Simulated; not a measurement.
A calculation on 1T (CdI2-type) HfSe₂ returned lattice constant a 3.773 Å, lattice parameter c 7.023 Å, equilibrium volume per atom 29.08 Å³/atom, bulk modulus 2.69 GPa.

For reference: lattice constant a 3.748 Å (measured, temperature not stated, not corrected to a static lattice; as tabulated in Björkman (2014), arXiv:1406.2436); lattice parameter c 6.153 Å (measured, temperature not stated, zero-point anharmonic expansion removed (computed with revB86b-DF2); no thermal correction; as tabulated in Björkman (2014), arXiv:1406.2436).

Which level of theory produced these numbers?
(A) PBEsol+SOC
(B) r²SCAN+SOC
(C) PBE
(D) r²SCAN

C, PBE

The others give: r²SCAN 3.773 Å, 6.459 Å, 26.56 Å³/atom, 15.0 GPa; r²SCAN+SOC 3.770 Å, 6.461 Å, 26.53 Å³/atom, 15.0 GPa; PBEsol+SOC 3.701 Å, 6.202 Å, 24.53 Å³/atom, 19.1 GPa.

Unless a cell is named, each level is at its own relaxed cell (PBE 28.86, PBEsol+SOC 24.53, r²SCAN 26.54, r²SCAN+SOC 26.51 Å³/atom).

Caveats: for a layered or molecular solid the relaxed cell lies over 5 % above the published volume, where the minimum can be shallow (r²SCAN, r²SCAN+SOC, PBE); the cell comes from a level without a dispersion term, which matters for the spacing of layers, chains or molecules (r²SCAN, r²SCAN+SOC, PBEsol+SOC, PBE). The program's density-functional and Hartree–Fock values are scalar-relativistic unless marked +SOC, with PAW data made under PBE.
